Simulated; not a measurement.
# CHAl (singlet): correlated methods under varied settings at angle C2–Al1–H3 = 123.4°

Aim: run CHAl (singlet) at one geometry under a spread of methods and options, and see what each costs and gives.

Computed with an electronic-structure code, Gaussian basis. Level: the settings change from run to run.

13 further runs of the same task are left out: 3 for a known fault of the program, 7 that didn't finish, 3 set aside as unsound or not needed.

### 1 The system

The geometry derives from a PBE0/def2-TZVP stationary point (not a proven minimum). One angle is set to the value named; bond lengths are kept.

3 atoms, charge 0, spin multiplicity 1.

Atoms are counted from 1 here; the program's logs count them from 0.

Bond lengths: Al1–C2 1.924 Å, Al1–H3 1.591 Å. Angles: C2–Al1–H3 123.4°.

### 2 CCSDT on RHF/cc-pVDZ

in.yaml reads:

```yaml
crystal:
  periodic: [false, false, false]
  atoms:
    - {symbol: Al, position_ang: [-0.292827, 0.000000, 0.473237]}
    - {symbol: C, position_ang: [0.619095, 0.000000, -1.220387]}
    - {symbol: H, position_ang: [0.461500, 0.000000, 1.874174]}
basis:
  gaussian: {orbitals: cc-pVDZ}
magnetization: {spin_polarized: false}
correlation: {method: ccsdt, electrons: outside_noble_gas}
scf: {lower_state_search: off}
```

The run is started by

```bash
$ dft run in.yaml --threads 1 --pin off --events-out ev --progress --plain --max-ram 2393MiB
```

Output, shortened:

```text
Functional definition: HF
  name "HF"
  cite "Fock, Z. Phys. 61, 126 (1930) doi:10.1007/BF01340294"
  parent pbe
[...]
677 factors; integrals over basis functions are off by at most 1.8e-7 eV
[...]
mean field -7621.76903786 eV, -280.0948459206 hartree, gradient 5.6e-6 eV, S^2 0.000000; 0 other end points of the search recorded, 0 dependent functions left out
6 core orbitals not correlated: weight in the atoms' cores, before any rotation towards them, 1.000 or more for the frozen orbitals, at most 0.000 for the correlated occupied ones
reference -7621.76903786 eV, -280.0948459206 hartree; 4, 4 occupied and 27, 27 virtual orbitals, 677 factors
second order -4.77734205 eV of doubles, -0.00000000 eV of singles
cycle   1  -5.17449776 eV  change   -4.0e-1 eV  update   1.6e-1
[...]
cycle  38  -6.16553637 eV  change    7.5e-7 eV  update   4.5e-7
Total energy: -7627.93457423 eV, -280.3214252032 hartree
Checks for a lower state left out: stability, starts, cluster_reference, orbital_swaps, neighbouring_geometries, increment
```

Wall time 1.4 s (1 thread of AMD EPYC 9R14, shared host).

From the report: correlation -6.1655 eV; T1 0.054; largest double amplitude 0.21.

### 3 NEVPT2(2,4)/def2-SVP

in.yaml reads:

```yaml
crystal:
  periodic: [false, false, false]
  atoms:
    - {symbol: Al, position_ang: [-0.292827, 0.000000, 0.473237]}
    - {symbol: C, position_ang: [0.619095, 0.000000, -1.220387]}
    - {symbol: H, position_ang: [0.461500, 0.000000, 1.874174]}
basis:
  gaussian: {orbitals: def2-SVP}
correlation: {method: sc_nevpt2, electrons: valence, active_space: {window: {electrons: 2, orbitals: 4}}}
accuracy: high
```

The command is unchanged.

Output, shortened:

```text
Functional definition: HF
  name "HF"
  cite "Fock, Z. Phys. 61, 126 (1930) doi:10.1007/BF01340294"
  parent pbe
[...]
701 factors; integrals over basis functions are off by at most 3.9e-9 eV
[...]
mean field -7618.78135287 eV, -279.9850505223 hartree, gradient 1.8e-8 eV, S^2 0.000000; 8 other end points of the search recorded, 0 dependent functions left out; unrestricted orbitals would lower it
reference -7618.78135287 eV, -279.9850505223 hartree; 10, 10 occupied and 27, 27 virtual orbitals, 701 factors
state -7620.19086464 eV, -280.0368491248 hartree
state -7620.19086464 eV, -280.0368491248 hartree; corrected -7623.42764440 eV, -280.1557985867 hartree
state -7620.15791975 eV, -280.0356384224 hartree
state -7620.15791975 eV, -280.0356384224 hartree; corrected -7623.33643991 eV, -280.1524468838 hartree
state -7620.19086464 eV, -280.0368491248 hartree; corrected -7623.42764440 eV, -280.1557985867 hartree
Total energy: -7623.42764440 eV, -280.1557985867 hartree
```

Wall time 2 s (1 thread of AMD EPYC 9R14, shared host).

From the report: 10 determinants; active occupations 1.69, 0.29, 0.02, 0.00.

### 4 CCSD on RHF/6-31G*

in.yaml reads:

```yaml
crystal:
  periodic: [false, false, false]
  atoms:
    - {symbol: Al, position_ang: [-0.292827, 0.000000, 0.473237]}
    - {symbol: C, position_ang: [0.619095, 0.000000, -1.220387]}
    - {symbol: H, position_ang: [0.461500, 0.000000, 1.874174]}
basis:
  gaussian: {orbitals: "6-31G*"}
magnetization: {spin_polarized: false}
correlation: {method: ccsd, electrons: all}
output: {forces: true}
```

Same command.

Output, shortened:

```text
Functional definition: HF
  name "HF"
  cite "Fock, Z. Phys. 61, 126 (1930) doi:10.1007/BF01340294"
  parent pbe
[...]
339 factors; integrals over basis functions are off by at most 6.7e-4 eV
[...]
mean field -7621.43561929 eV, -280.0825930142 hartree, gradient 9.8e-7 eV, S^2 0.000000; 8 other end points of the search recorded, 0 dependent functions left out; unrestricted orbitals would lower it
[...]
determinant -7621.43561929 eV, -280.0825930142 hartree, with singles and doubles -7626.95288286 eV, -280.2853487108 hartree
determinant -7621.16565300 eV, -280.0726719362 hartree, with singles and doubles -7626.95254942 eV, -280.2853364572 hartree
determinant -7621.43561929 eV, -280.0825930142 hartree, with singles and doubles -7626.96311372 eV, -280.2857246879 hartree
determinant -7621.16565300 eV, -280.0726719362 hartree, with singles and doubles -7626.95989938 eV, -280.2856065629 hartree
unrestricted determinant -7623.55383231 eV, -280.1604359072 hartree, S^2 1.6776
reference -7621.43561929 eV, -280.0825930142 hartree; 10, 10 occupied and 26, 26 virtual orbitals, 339 factors
second order -4.45756175 eV of doubles, -0.00000000 eV of singles
cycle   1  -5.52749466 eV  change   -2.3e-7 eV  update   3.8e-6
[...]
cycle   9  -5.52749667 eV  change    5.8e-8 eV  update   6.0e-8
[...]
Total energy: -7626.96311596 eV, -280.2857247701 hartree
Atom 0 at    -0.292827     0.000000     0.473237 Å, force     0.041952    -0.000000     0.552883 eV/Å
Atom 1 at     0.619095     0.000000    -1.220387 Å, force     0.160719     0.000000    -0.882478 eV/Å
Atom 2 at     0.461500     0.000000     1.874174 Å, force    -0.202671    -0.000000     0.329595 eV/Å
Dipole moment:    -0.160132     0.000000     0.414360 e Å
```

Wall time 2.5 s (1 thread of AMD EPYC 9R14, shared host).

From the report: correlation -5.5275 eV; T1 0.021; largest double amplitude 0.25.

### 5 CCSD(T)/6-31++G**

in.yaml reads:

```yaml
crystal:
  periodic: [false, false, false]
  atoms:
    - {symbol: Al, position_ang: [-0.292827, 0.000000, 0.473237]}
    - {symbol: C, position_ang: [0.619095, 0.000000, -1.220387]}
    - {symbol: H, position_ang: [0.461500, 0.000000, 1.874174]}
basis:
  gaussian: {orbitals: "6-31++G**", fitting: {mean_field: def2-universal-jkfit}}
magnetization: {spin_polarized: true, initial_magnetization: 0}
hamiltonian: {xc: {name: B3LYP}, pseudopotentials: {relativity: scalar}}
correlation: {method: ccsd_t, electrons: all}
scf: {lower_state_search: full}
```

Launched as before.

Output, shortened:

```text
Functional definition: B3LYP
  name "B3LYP"
  cite "Stephens, Devlin, Chabalowski & Frisch, J. Phys. Chem. 98, 11623 (1994) doi:10.1021/j100096a001"
  cite "Becke, Phys. Rev. A 38, 3098 (1988) doi:10.1103/PhysRevA.38.3098"
  cite "Lee, Yang & Parr, Phys. Rev. B 37, 785 (1988) doi:10.1103/PhysRevB.37.785"
  cite "Vosko, Wilk & Nusair, Can. J. Phys. 58, 1200 (1980) doi:10.1139/p80-159"
[...]
221 factors; integrals over basis functions are off by at most 3.8e-1 eV
[...]
mean field -7655.07623051 eV, -281.3188626743 hartree, gradient 1.9e-6 eV, S^2 1.116444; 13 other end points of the search recorded, 0 dependent functions left out
reference -7633.83064873 eV, -280.5381019446 hartree; 10, 10 occupied and 38, 38 virtual orbitals, 221 factors
second order -4.57188029 eV of doubles, -0.36539414 eV of singles
cycle   1  -5.07672548 eV  change   -1.3e-1 eV  update   8.8e-2
[...]
cycle  21  -5.52798606 eV  change    5.1e-6 eV  update   9.9e-6
perturbative correction -0.40095915 eV, -0.0147349770 hartree
WARN: the results are in doubt because among natural orbitals full CI differs from the method by +1.066 eV
Total energy: -7639.75959394 eV, -280.7559866624 hartree
Relativity: scalar
In doubt: among natural orbitals full CI differs from the method by +1.066 eV
```

It took 10 s on 1 thread of AMD EPYC 9R14, shared host.

From the report: ⟨S²⟩ of the determinant 1.116 (pure singlet: 0.00); correlation -5.9289 eV; T1 0.020; largest double amplitude 0.13. The determinant is far from a pure spin state, so its energy mixes those of several spin states (harmless only where they are near-degenerate, as at dissociation). The orbitals are Kohn-Sham ones, so correlation energy and T1 don't compare with those on Hartree-Fock orbitals. Mind the lines of doubt at the end of the log.

### 6 HF/6-31G*

in.yaml reads:

```yaml
crystal:
  periodic: [false, false, false]
  atoms:
    - {symbol: Al, position_ang: [-0.292827, 0.000000, 0.473237]}
    - {symbol: C, position_ang: [0.619095, 0.000000, -1.220387]}
    - {symbol: H, position_ang: [0.461500, 0.000000, 1.874174]}
basis:
  gaussian: {orbitals: "6-31G*"}
magnetization: {spin_polarized: false}
hamiltonian: {xc: hf}
output: {forces: true, orbitals: {seedname: orbitals}}
```

The command is unchanged.

Output, shortened:

```text
Functional definition: HF
  name "HF"
  cite "Fock, Z. Phys. 61, 126 (1930) doi:10.1007/BF01340294"
  parent pbe
[...]
339 factors; integrals over basis functions are off by at most 6.7e-4 eV
[...]
mean field -7621.43561929 eV, -280.0825930142 hartree, gradient 5.3e-6 eV, S^2 0.000000; 2 other end points of the search recorded, 0 dependent functions left out
[...]
reference -7621.43561929 eV, -280.0825930142 hartree; 10, 10 occupied and 26, 26 virtual orbitals, 339 factors
Total energy: -7621.43561929 eV, -280.0825930142 hartree
Atom 0 at    -0.292827     0.000000     0.473237 Å, force     0.394559    -0.000000     0.446497 eV/Å
Atom 1 at     0.619095     0.000000    -1.220387 Å, force    -0.040814     0.000000    -0.568845 eV/Å
Atom 2 at     0.461500     0.000000     1.874174 Å, force    -0.353745     0.000000     0.122349 eV/Å
Dipole moment:    -0.156348     0.000000     0.496190 e Å
```

Run time: 0.3 s. Hardware: 1 thread of AMD EPYC 9R14, shared host.

### 7 HF/STO-3G

in.yaml: that of step 6 with these lines changed.

```diff
@@ -7,5 +7,6 @@
 basis:
-  gaussian: {orbitals: "6-31G*"}
-magnetization: {spin_polarized: false}
+  gaussian: {orbitals: STO-3G, point_charges: [{charge: 0.50, position_ang: [4.799, -0.394, -0.520]}]}
+magnetization: {spin_polarized: true, initial_magnetization: 0}
 hamiltonian: {xc: hf}
+scf: {lower_state_search: off}
 output: {forces: true, orbitals: {seedname: orbitals}}
```

Same command.

Output, shortened:

```text
Functional definition: HF
  name "HF"
  cite "Fock, Z. Phys. 61, 126 (1930) doi:10.1007/BF01340294"
  parent pbe
[...]
168 factors; integrals over basis functions are off by at most 2.1e-5 eV
[...]
mean field -7530.77593683 eV, -276.7509111351 hartree, gradient 1.3e-6 eV, S^2 1.571332; 0 other end points of the search recorded, 0 dependent functions left out
[...]
reference -7530.77593683 eV, -276.7509111351 hartree; 10, 10 occupied and 5, 5 virtual orbitals, 168 factors
Total energy: -7530.77593683 eV, -276.7509111351 hartree
Atom 0 at    -0.292827     0.000000     0.473237 Å, force     0.432860     0.009343     1.245294 eV/Å
Atom 1 at     0.619095     0.000000    -1.220387 Å, force     0.128418    -0.010465     0.603595 eV/Å
Atom 2 at     0.461500     0.000000     1.874174 Å, force    -0.534040    -0.003357    -1.827131 eV/Å
Dipole moment:    -0.402171     0.003447     0.237163 e Å
Checks for a lower state left out: stability, starts, cluster_reference, orbital_swaps, neighbouring_geometries, increment
```

It took 0.12 s on 1 thread of AMD EPYC 9R14, shared host.

From the report: ⟨S²⟩ of the determinant 1.571 (pure singlet: 0.00). The determinant is far from a pure spin state, so its energy mixes those of several spin states (harmless only where they are near-degenerate, as at dissociation).

### 8 The runs in one table

 † marks a result that the program doubts.

| level | correlated | functions | energy (eV) | time |
| --- | --- | --- | --- | --- |
| CCSDT on RHF/cc-pVDZ | outside noble gas | 37 | -7627.9346 | 1.4 s |
| NEVPT2(2,4)/def2-SVP | valence | 37 | -7623.4276 | 2 s |
| CCSD on RHF/6-31G* | all | 36 | -7626.9631 | 2.5 s |
| CCSD(T)/6-31++G** (on B3LYP orbitals, relativity set) † | all | 48 | -7639.7596 | 10 s |
| HF/6-31G* |  | 36 | -7621.4356 | 0.3 s |
| HF/STO-3G (beside a point charge) |  | 15 | -7530.7759 | 0.12 s |

### 9 What came out

| quantity | value |
| --- | --- |
| runs | 6 |
| quickest | HF/STO-3G (beside a point charge), 0.12 s |
| slowest | CCSD(T)/6-31++G** (on B3LYP orbitals, relativity set) †, 10 s |

In words: Total energies in different bases, with other cores or another treatment of relativity can't be set against each other. CCSD(T)/6-31++G** (on B3LYP orbitals, relativity set) † took 84 times as long as HF/STO-3G (beside a point charge); the jobs differ in more than the method.
